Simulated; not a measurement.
# AlNH₂ (singlet): PBE, r2SCAN, PBE0, B3LYP, wB97M-V, B2PLYP, RPA-PBE over vertical spin and charge gaps, cc-pVDZ

How well do these functionals follow the top wave-function level for AlNH₂ (singlet) over vertical spin and charge gaps?

The runs use an electronic-structure code, Gaussian basis; cc-pVDZ, all electrons in the functionals, frozen cores in the correlation of double hybrids and RPA.

Plan: PBE, r2SCAN, PBE0, B3LYP, wB97M-V, B2PLYP, RPA-PBE, at charge 0, singlet; charge 0, triplet; charge 1, doublet.

7 further runs of the same task are left out: 4 for a known fault of the program, 3 set aside as unsound or not needed.

## 1. The system

The geometry is a PBE0/def2-TZVP stationary point (not a proven minimum).

4 atoms, charge 0, spin multiplicity 1.

Atoms are counted from 1 here; the program's logs count them from 0.

Bond lengths: Al1–N2 1.614 Å, Al1–H3 1.559 Å, N2–H4 0.997 Å. Angles: N2–Al1–H3 173.6°, Al1–N2–H4 169.2°.

No dispersion term is added; wB97M-V holds VV10 nonlocal correlation. B3LYP takes the VWN-RPA correlation.

The geometry shown and the zero of energy belong to the point charge 0, singlet. The yardstick, RCCSDTQ, and other wave-function levels (R restricted, U unrestricted, valence and pair active spaces) come from earlier runs.

## 2. PBE, charge 0, singlet

Contents of in.yaml:

```yaml
crystal:
  periodic: [false, false, false]
  atoms:
    - {symbol: Al, position_ang: [0.000000, -0.021076, 0.664322]}
    - {symbol: N, position_ang: [0.000000, 0.038158, -0.948564]}
    - {symbol: H, position_ang: [0.000000, 0.096278, 2.218682]}
    - {symbol: H, position_ang: [0.000000, -0.113360, -1.934441]}
basis:
  gaussian: {orbitals: cc-pVDZ}
hamiltonian: {xc: {name: PBE}}
output: {orbitals: {seedname: orbitals}}
```

On the command line:

```
dft run in.yaml --threads 1 --pin off --events-out ev --progress --plain --max-ram 4096MiB --backend cpu
```

The log of the run:

```text
Functional definition: PBE
  name "PBE"
  cite "Perdew, Burke & Ernzerhof, Phys. Rev. Lett. 77, 3865 (1996) doi:10.1103/PhysRevLett.77.3865"
  parent pbe
  parameter kappa = 0.804
  parameter beta = 0.06672455060314922
  exchange = pbe_x(kappa = kappa, mu = beta*pi^2/3)
  correlation = pbe_c(beta = beta)
404 factors; integrals over basis functions are off by at most 1.3e-3 eV
mean field evaluation 1: about -8096.6232 eV, gradient 8.1e1 eV
mean field evaluation 2: about -7970.4205 eV, gradient 1.5e2 eV
mean field evaluation 4: about -8110.5550 eV, gradient 2.0e1 eV
mean field evaluation 8: about -8112.1488 eV, gradient 6.2e-1 eV
mean field evaluation 16: about -8112.1477 eV, gradient 2.6e-5 eV
mean field -8112.14767904 eV, -298.1159285936 hartree, gradient 2.6e-5 eV, S^2 0.000000; 0 other end points of the search recorded, 0 dependent functions left out
reference -8112.14771281 eV, -298.1159298345 hartree; 11, 11 occupied and 31, 31 virtual orbitals, 404 factors
Total energy: -8112.14771281 eV, -298.1159298345 hartree
```

It took 0.49 s on 1 thread of AMD EPYC 7R13, shared host.

## 3. PBE, charge 0, triplet

in.yaml: that of step 2 with these lines changed.

```diff
@@ -9,2 +9,3 @@
   gaussian: {orbitals: cc-pVDZ}
+magnetization: {spin_polarized: true, initial_magnetization: 2}
 hamiltonian: {xc: {name: PBE}}
```

The command is unchanged.

The log of the run, shortened:

```text
Functional definition: PBE
  name "PBE"
  cite "Perdew, Burke & Ernzerhof, Phys. Rev. Lett. 77, 3865 (1996) doi:10.1103/PhysRevLett.77.3865"
  parent pbe
[...]
404 factors; integrals over basis functions are off by at most 1.3e-3 eV
[...]
mean field -8108.74012392 eV, -297.9907032525 hartree, gradient 3.4e-6 eV, S^2 2.003760; 14 other end points of the search recorded, 0 dependent functions left out
reference -8108.74015938 eV, -297.9907045559 hartree; 12, 10 occupied and 30, 32 virtual orbitals, 404 factors
Total energy: -8108.74015938 eV, -297.9907045559 hartree
```

Run time: 6 s. Hardware: 1 thread of AMD EPYC 7R13, shared host.

From the report: ⟨S²⟩ of the determinant 2.004 (pure triplet: 2.00).

From charge 0, singlet: +328.8 kJ/mol.

## 4. PBE, charge 1, doublet

in.yaml: that of step 3 with these lines changed.

```diff
@@ -9,3 +9,4 @@
   gaussian: {orbitals: cc-pVDZ}
-magnetization: {spin_polarized: true, initial_magnetization: 2}
+total_charge: 1
+magnetization: {spin_polarized: true, initial_magnetization: 1}
 hamiltonian: {xc: {name: PBE}}
```

Launched as before.

The log of the run:

```text
Functional definition: PBE
  name "PBE"
  cite "Perdew, Burke & Ernzerhof, Phys. Rev. Lett. 77, 3865 (1996) doi:10.1103/PhysRevLett.77.3865"
  parent pbe
  parameter kappa = 0.804
  parameter beta = 0.06672455060314922
  exchange = pbe_x(kappa = kappa, mu = beta*pi^2/3)
  correlation = pbe_c(beta = beta)
404 factors; integrals over basis functions are off by at most 1.3e-3 eV
mean field evaluation 1: about -8063.0215 eV, gradient 8.4e1 eV
mean field evaluation 2: about -7830.0468 eV, gradient 1.3e2 eV
mean field evaluation 4: about -8077.0316 eV, gradient 6.0e1 eV
mean field evaluation 8: about -8103.3227 eV, gradient 9.7e-1 eV
mean field evaluation 16: about -8103.3294 eV, gradient 2.6e-4 eV
mean field evaluation 32: about -8103.3099 eV, gradient 6.6e-2 eV
mean field evaluation 64: about -8103.3280 eV, gradient 3.8e-2 eV
mean field -8103.32940358 eV, -297.7918629476 hartree, gradient 4.5e-6 eV, S^2 0.753384; 4 other end points of the search recorded, 0 dependent functions left out
reference -8103.32943957 eV, -297.7918642701 hartree; 11, 10 occupied and 31, 32 virtual orbitals, 404 factors
Total energy: -8103.32943957 eV, -297.7918642701 hartree
```

Run time: 2.9 s. Hardware: 1 thread of AMD EPYC 7R13, shared host.

From the report: ⟨S²⟩ of the determinant 0.753 (pure doublet: 0.75).

From charge 0, singlet: +850.8 kJ/mol.

## 5. r2SCAN, charge 0, singlet

in.yaml: that of step 4 with these lines changed.

```diff
@@ -9,5 +9,3 @@
   gaussian: {orbitals: cc-pVDZ}
-total_charge: 1
-magnetization: {spin_polarized: true, initial_magnetization: 1}
-hamiltonian: {xc: {name: PBE}}
-output: {orbitals: {seedname: orbitals}}
+hamiltonian: {xc: {name: r2SCAN}}
+output: {forces: true}
```

Same command.

The log of the run, shortened:

```text
Functional definition: r2SCAN
  name "r2SCAN"
  cite "Furness, Kaplan, Ning, Perdew & Sun, J. Phys. Chem. Lett. 11, 8208 (2020) doi:10.1021/acs.jpclett.0c02405"
  cite "Furness, Kaplan, Ning, Perdew & Sun, J. Phys. Chem. Lett. 11, 9248 (2020) doi:10.1021/acs.jpclett.0c03077"
  parent r2scan
[...]
404 factors; integrals over basis functions are off by at most 1.3e-3 eV
[...]
mean field -8116.09774924 eV, -298.2610909960 hartree, gradient 8.3e-5 eV, S^2 0.000000; 0 other end points of the search recorded, 0 dependent functions left out
[...]
reference -8116.09775916 eV, -298.2610913604 hartree; 11, 11 occupied and 31, 31 virtual orbitals, 404 factors
Total energy: -8116.09775916 eV, -298.2610913604 hartree
Atom 0 at     0.000000    -0.021076     0.664322 Å, force    -0.000000    -0.072223     0.872557 eV/Å
Atom 1 at     0.000000     0.038158    -0.948564 Å, force     0.000000     0.111361    -0.508756 eV/Å
Atom 2 at     0.000000     0.096278     2.218682 Å, force    -0.000000     0.022899     0.065665 eV/Å
Atom 3 at     0.000000    -0.113360    -1.934441 Å, force    -0.000000    -0.062037    -0.429466 eV/Å
Dipole moment:     0.000000    -0.061296     0.375461 e Å
```

Run time: 1.1 s. Hardware: 1 thread of AMD EPYC 7R13, shared host.

## 6. r2SCAN, charge 0, triplet

in.yaml: that of step 5 with these lines changed.

```diff
@@ -9,2 +9,3 @@
   gaussian: {orbitals: cc-pVDZ}
+magnetization: {spin_polarized: true, initial_magnetization: 2}
 hamiltonian: {xc: {name: r2SCAN}}
```

The command is unchanged.

The log of the run, shortened:

```text
Functional definition: r2SCAN
  name "r2SCAN"
  cite "Furness, Kaplan, Ning, Perdew & Sun, J. Phys. Chem. Lett. 11, 8208 (2020) doi:10.1021/acs.jpclett.0c02405"
  cite "Furness, Kaplan, Ning, Perdew & Sun, J. Phys. Chem. Lett. 11, 9248 (2020) doi:10.1021/acs.jpclett.0c03077"
  parent r2scan
[...]
404 factors; integrals over basis functions are off by at most 1.3e-3 eV
[...]
mean field -8112.93265838 eV, -298.1447760523 hartree, gradient 3.2e-6 eV, S^2 2.007739; 14 other end points of the search recorded, 0 dependent functions left out
[...]
reference -8112.93267264 eV, -298.1447765762 hartree; 12, 10 occupied and 30, 32 virtual orbitals, 404 factors
Total energy: -8112.93267264 eV, -298.1447765762 hartree
Atom 0 at     0.000000    -0.021076     0.664322 Å, force     0.000000    -3.014502     5.275666 eV/Å
Atom 1 at     0.000000     0.038158    -0.948564 Å, force    -0.000000     1.273035    -5.459645 eV/Å
Atom 2 at     0.000000     0.096278     2.218682 Å, force    -0.000000     1.561345     1.173019 eV/Å
Atom 3 at     0.000000    -0.113360    -1.934441 Å, force     0.000000     0.180123    -0.989040 eV/Å
Dipole moment:     0.000000     0.441603    -0.360834 e Å
```

It took 15 s on 1 thread of AMD EPYC 7R13, shared host.

From the report: ⟨S²⟩ of the determinant 2.008 (pure triplet: 2.00).

From charge 0, singlet: +305.4 kJ/mol.

## 7. r2SCAN, charge 1, doublet

in.yaml: that of step 6 with these lines changed.

```diff
@@ -9,3 +9,4 @@
   gaussian: {orbitals: cc-pVDZ}
-magnetization: {spin_polarized: true, initial_magnetization: 2}
+total_charge: 1
+magnetization: {spin_polarized: true, initial_magnetization: 1}
 hamiltonian: {xc: {name: r2SCAN}}
```

The command is unchanged.

The log of the run, shortened:

```text
Functional definition: r2SCAN
  name "r2SCAN"
  cite "Furness, Kaplan, Ning, Perdew & Sun, J. Phys. Chem. Lett. 11, 8208 (2020) doi:10.1021/acs.jpclett.0c02405"
  cite "Furness, Kaplan, Ning, Perdew & Sun, J. Phys. Chem. Lett. 11, 9248 (2020) doi:10.1021/acs.jpclett.0c03077"
  parent r2scan
[...]
404 factors; integrals over basis functions are off by at most 1.3e-3 eV
[...]
mean field -8107.50584674 eV, -297.9453444030 hartree, gradient 3.1e-8 eV, S^2 0.755542; 4 other end points of the search recorded, 0 dependent functions left out
[...]
reference -8107.50586104 eV, -297.9453449282 hartree; 11, 10 occupied and 31, 32 virtual orbitals, 404 factors
Total energy: -8107.50586104 eV, -297.9453449282 hartree
Atom 0 at     0.000000    -0.021076     0.664322 Å, force     0.000000    -0.037635     4.675436 eV/Å
Atom 1 at     0.000000     0.038158    -0.948564 Å, force     0.000000     0.178734    -3.532869 eV/Å
Atom 2 at     0.000000     0.096278     2.218682 Å, force    -0.000000    -0.049775    -0.116810 eV/Å
Atom 3 at     0.000000    -0.113360    -1.934441 Å, force    -0.000000    -0.091325    -1.025757 eV/Å
Dipole moment:     0.000000    -0.097695     0.210623 e Å
```

Wall time 11 s (1 thread of AMD EPYC 7R13, shared host).

From the report: ⟨S²⟩ of the determinant 0.756 (pure doublet: 0.75).

From charge 0, singlet: +829.0 kJ/mol.

## 8. PBE0, charge 0, singlet

in.yaml: that of step 7 with these lines changed.

```diff
@@ -9,5 +9,3 @@
   gaussian: {orbitals: cc-pVDZ}
-total_charge: 1
-magnetization: {spin_polarized: true, initial_magnetization: 1}
-hamiltonian: {xc: {name: r2SCAN}}
-output: {forces: true}
+hamiltonian: {xc: {name: PBE0}}
+output: {forces: true, orbitals: {seedname: orbitals}}
```

The command is unchanged.

The log of the run, shortened:

```text
Functional definition: PBE0
  name "PBE0"
  cite "Adamo & Barone, J. Chem. Phys. 110, 6158 (1999) doi:10.1063/1.478522"
  cite "Perdew, Burke & Ernzerhof, Phys. Rev. Lett. 77, 3865 (1996) doi:10.1103/PhysRevLett.77.3865"
  parent pbe
[...]
404 factors; integrals over basis functions are off by at most 1.3e-3 eV
[...]
mean field -8112.70406672 eV, -298.1363754637 hartree, gradient 1.2e-5 eV, S^2 0.000000; 0 other end points of the search recorded, 0 dependent functions left out
[...]
reference -8112.70409188 eV, -298.1363763882 hartree; 11, 11 occupied and 31, 31 virtual orbitals, 404 factors
Total energy: -8112.70409188 eV, -298.1363763882 hartree
Atom 0 at     0.000000    -0.021076     0.664322 Å, force    -0.000000    -0.030414     0.639876 eV/Å
Atom 1 at     0.000000     0.038158    -0.948564 Å, force     0.000000     0.066115    -0.380268 eV/Å
Atom 2 at     0.000000     0.096278     2.218682 Å, force     0.000000     0.007901     0.083597 eV/Å
Atom 3 at     0.000000    -0.113360    -1.934441 Å, force     0.000000    -0.043603    -0.343205 eV/Å
Dipole moment:     0.000000    -0.069939     0.404567 e Å
```

It took 0.6 s on 1 thread of AMD EPYC 7R13, shared host.

## 9. PBE0, charge 0, triplet

in.yaml: that of step 8 with these lines changed.

```diff
@@ -9,2 +9,3 @@
   gaussian: {orbitals: cc-pVDZ}
+magnetization: {spin_polarized: true, initial_magnetization: 2}
 hamiltonian: {xc: {name: PBE0}}
```

Launched as before.

The log of the run, shortened:

```text
Functional definition: PBE0
  name "PBE0"
  cite "Adamo & Barone, J. Chem. Phys. 110, 6158 (1999) doi:10.1063/1.478522"
  cite "Perdew, Burke & Ernzerhof, Phys. Rev. Lett. 77, 3865 (1996) doi:10.1103/PhysRevLett.77.3865"
  parent pbe
[...]
404 factors; integrals over basis functions are off by at most 1.3e-3 eV
[...]
mean field -8109.56264505 eV, -298.0209303467 hartree, gradient 3.1e-6 eV, S^2 2.005295; 5 other end points of the search recorded, 0 dependent functions left out
[...]
reference -8109.56267193 eV, -298.0209313343 hartree; 12, 10 occupied and 30, 32 virtual orbitals, 404 factors
Total energy: -8109.56267193 eV, -298.0209313343 hartree
Atom 0 at     0.000000    -0.021076     0.664322 Å, force     0.000000    -2.965829     5.160442 eV/Å
Atom 1 at     0.000000     0.038158    -0.948564 Å, force    -0.000000     1.243675    -5.430920 eV/Å
Atom 2 at     0.000000     0.096278     2.218682 Å, force    -0.000000     1.537535     1.196589 eV/Å
Atom 3 at     0.000000    -0.113360    -1.934441 Å, force     0.000000     0.184619    -0.926112 eV/Å
Dipole moment:     0.000000     0.437939    -0.339201 e Å
```

Run time: 3.7 s. Hardware: 1 thread of AMD EPYC 7R13, shared host.

From the report: ⟨S²⟩ of the determinant 2.005 (pure triplet: 2.00).

From charge 0, singlet: +303.1 kJ/mol.

## 10. PBE0, charge 1, doublet

in.yaml: that of step 9 with these lines changed.

```diff
@@ -9,3 +9,4 @@
   gaussian: {orbitals: cc-pVDZ}
-magnetization: {spin_polarized: true, initial_magnetization: 2}
+total_charge: 1
+magnetization: {spin_polarized: true, initial_magnetization: 1}
 hamiltonian: {xc: {name: PBE0}}
```

Launched as before.

The log of the run, shortened:

```text
Functional definition: PBE0
  name "PBE0"
  cite "Adamo & Barone, J. Chem. Phys. 110, 6158 (1999) doi:10.1063/1.478522"
  cite "Perdew, Burke & Ernzerhof, Phys. Rev. Lett. 77, 3865 (1996) doi:10.1103/PhysRevLett.77.3865"
  parent pbe
[...]
404 factors; integrals over basis functions are off by at most 1.3e-3 eV
[...]
mean field -8104.16846401 eV, -297.8226978499 hartree, gradient 3.3e-8 eV, S^2 0.754072; 3 other end points of the search recorded, 0 dependent functions left out
[...]
reference -8104.16849111 eV, -297.8226988456 hartree; 11, 10 occupied and 31, 32 virtual orbitals, 404 factors
Total energy: -8104.16849111 eV, -297.8226988456 hartree
Atom 0 at     0.000000    -0.021076     0.664322 Å, force    -0.000000    -0.027512     4.522855 eV/Å
Atom 1 at     0.000000     0.038158    -0.948564 Å, force    -0.000000     0.169638    -3.475470 eV/Å
Atom 2 at     0.000000     0.096278     2.218682 Å, force     0.000000    -0.052804    -0.068442 eV/Å
Atom 3 at     0.000000    -0.113360    -1.934441 Å, force     0.000000    -0.089321    -0.978943 eV/Å
Dipole moment:     0.000000    -0.099982     0.226670 e Å
```

Run time: 3.9 s. Hardware: 1 thread of AMD EPYC 7R13, shared host.

From the report: ⟨S²⟩ of the determinant 0.754 (pure doublet: 0.75).

From charge 0, singlet: +823.6 kJ/mol.

## 11. B3LYP, charge 0, singlet

in.yaml: that of step 10 with these lines changed.

```diff
@@ -9,5 +9,2 @@
   gaussian: {orbitals: cc-pVDZ}
-total_charge: 1
-magnetization: {spin_polarized: true, initial_magnetization: 1}
-hamiltonian: {xc: {name: PBE0}}
-output: {forces: true, orbitals: {seedname: orbitals}}
+hamiltonian: {xc: {name: B3LYP}}
```

The command is unchanged.

The log of the run, shortened:

```text
Functional definition: B3LYP
  name "B3LYP"
  cite "Stephens, Devlin, Chabalowski & Frisch, J. Phys. Chem. 98, 11623 (1994) doi:10.1021/j100096a001"
  cite "Becke, Phys. Rev. A 38, 3098 (1988) doi:10.1103/PhysRevA.38.3098"
  cite "Lee, Yang & Parr, Phys. Rev. B 37, 785 (1988) doi:10.1103/PhysRevB.37.785"
  cite "Vosko, Wilk & Nusair, Can. J. Phys. 58, 1200 (1980) doi:10.1139/p80-159"
[...]
404 factors; integrals over basis functions are off by at most 1.3e-3 eV
[...]
mean field -8118.33065584 eV, -298.3431488001 hartree, gradient 2.7e-5 eV, S^2 0.000000; 0 other end points of the search recorded, 0 dependent functions left out
reference -8118.33085949 eV, -298.3431562841 hartree; 11, 11 occupied and 31, 31 virtual orbitals, 404 factors
Total energy: -8118.33085949 eV, -298.3431562841 hartree
```

Wall time 0.57 s (1 thread of AMD EPYC 7R13, shared host).

## 12. B3LYP, charge 0, triplet

in.yaml: that of step 11 with these lines changed.

```diff
@@ -9,2 +9,3 @@
   gaussian: {orbitals: cc-pVDZ}
+magnetization: {spin_polarized: true, initial_magnetization: 2}
 hamiltonian: {xc: {name: B3LYP}}
```

Same command.

The log of the run, shortened:

```text
Functional definition: B3LYP
  name "B3LYP"
  cite "Stephens, Devlin, Chabalowski & Frisch, J. Phys. Chem. 98, 11623 (1994) doi:10.1021/j100096a001"
  cite "Becke, Phys. Rev. A 38, 3098 (1988) doi:10.1103/PhysRevA.38.3098"
  cite "Lee, Yang & Parr, Phys. Rev. B 37, 785 (1988) doi:10.1103/PhysRevB.37.785"
  cite "Vosko, Wilk & Nusair, Can. J. Phys. 58, 1200 (1980) doi:10.1139/p80-159"
[...]
404 factors; integrals over basis functions are off by at most 1.3e-3 eV
[...]
mean field -8115.06912550 eV, -298.2232897707 hartree, gradient 2.3e-6 eV, S^2 2.005094; 7 other end points of the search recorded, 0 dependent functions left out
reference -8115.06932735 eV, -298.2232971887 hartree; 12, 10 occupied and 30, 32 virtual orbitals, 404 factors
Total energy: -8115.06932735 eV, -298.2232971887 hartree
```

It took 6 s on 1 thread of AMD EPYC 7R13, shared host.

From the report: ⟨S²⟩ of the determinant 2.005 (pure triplet: 2.00).

From charge 0, singlet: +314.7 kJ/mol.

## 13. B3LYP, charge 1, doublet

in.yaml: that of step 12 with these lines changed.

```diff
@@ -9,3 +9,4 @@
   gaussian: {orbitals: cc-pVDZ}
-magnetization: {spin_polarized: true, initial_magnetization: 2}
+total_charge: 1
+magnetization: {spin_polarized: true, initial_magnetization: 1}
 hamiltonian: {xc: {name: B3LYP}}
```

Launched as before.

The log of the run, shortened:

```text
Functional definition: B3LYP
  name "B3LYP"
  cite "Stephens, Devlin, Chabalowski & Frisch, J. Phys. Chem. 98, 11623 (1994) doi:10.1021/j100096a001"
  cite "Becke, Phys. Rev. A 38, 3098 (1988) doi:10.1103/PhysRevA.38.3098"
  cite "Lee, Yang & Parr, Phys. Rev. B 37, 785 (1988) doi:10.1103/PhysRevB.37.785"
  cite "Vosko, Wilk & Nusair, Can. J. Phys. 58, 1200 (1980) doi:10.1139/p80-159"
[...]
404 factors; integrals over basis functions are off by at most 1.3e-3 eV
[...]
mean field -8109.69468766 eV, -298.0257828231 hartree, gradient 5.9e-6 eV, S^2 0.753692; 3 other end points of the search recorded, 0 dependent functions left out
reference -8109.69488787 eV, -298.0257901805 hartree; 11, 10 occupied and 31, 32 virtual orbitals, 404 factors
Total energy: -8109.69488787 eV, -298.0257901805 hartree
```

Run time: 3.5 s. Hardware: 1 thread of AMD EPYC 7R13, shared host.

From the report: ⟨S²⟩ of the determinant 0.754 (pure doublet: 0.75).

From charge 0, singlet: +833.2 kJ/mol.

## 14. wB97M-V, charge 0, singlet

in.yaml: that of step 13 with these lines changed.

```diff
@@ -9,4 +9,3 @@
   gaussian: {orbitals: cc-pVDZ}
-total_charge: 1
-magnetization: {spin_polarized: true, initial_magnetization: 1}
-hamiltonian: {xc: {name: B3LYP}}
+hamiltonian: {xc: {name: wB97M-V}}
+output: {forces: true, orbitals: {seedname: orbitals}}
```

The command is unchanged.

The log of the run, shortened:

```text
Functional definition: wB97M-V
  name "wB97M-V"
  cite "Mardirossian & Head-Gordon, J. Chem. Phys. 144, 214110 (2016) doi:10.1063/1.4952647"
  cite "Becke, J. Chem. Phys. 107, 8554 (1997) doi:10.1063/1.475007"
  cite "Vydrov & Van Voorhis, J. Chem. Phys. 133, 244103 (2010) doi:10.1063/1.3521275"
  # Of w^i u^j: cxij and so on, Table III.
[...]
  gx(w, u) = 1 - cx + cx01*u + cx10*w
  gss(w, u) = css00 + css04*u^4 + css10*w + css20*w^2 + css43*w^4*u^3
  gos(w, u) = cos00 + cos10*w + (cos20 + cos21*u)*w^2 + (cos60 + cos61*u)*w^6
[...]
      + integral(e_c_pw_mod_opposite_spin*gos(b97_w_opposite, b97_u_opposite)) + vv10(b, c)
404 factors; integrals over basis functions are off by at most 1.3e-3 eV
136 factors; integrals over basis functions are off by at most 2.0e-5 eV
[...]
mean field -8116.64636552 eV, -298.2812522725 hartree, gradient 4.4e-5 eV, S^2 0.000000; 0 other end points of the search recorded, 0 dependent functions left out
[...]
reference -8116.64640548 eV, -298.2812537410 hartree; 11, 11 occupied and 31, 31 virtual orbitals, 404 factors
Total energy: -8116.64640548 eV, -298.2812537410 hartree
Atom 0 at     0.000000    -0.021076     0.664322 Å, force     0.000000     0.031637     0.611697 eV/Å
Atom 1 at     0.000000     0.038158    -0.948564 Å, force    -0.000000     0.013979    -0.169478 eV/Å
Atom 2 at     0.000000     0.096278     2.218682 Å, force    -0.000000    -0.019903    -0.083158 eV/Å
Atom 3 at     0.000000    -0.113360    -1.934441 Å, force     0.000000    -0.025713    -0.359061 eV/Å
Dipole moment:     0.000000    -0.077745     0.426137 e Å
```

It took 2.2 s on 1 thread of AMD EPYC 7R13, shared host.

(Continued in part 2 of 2.)
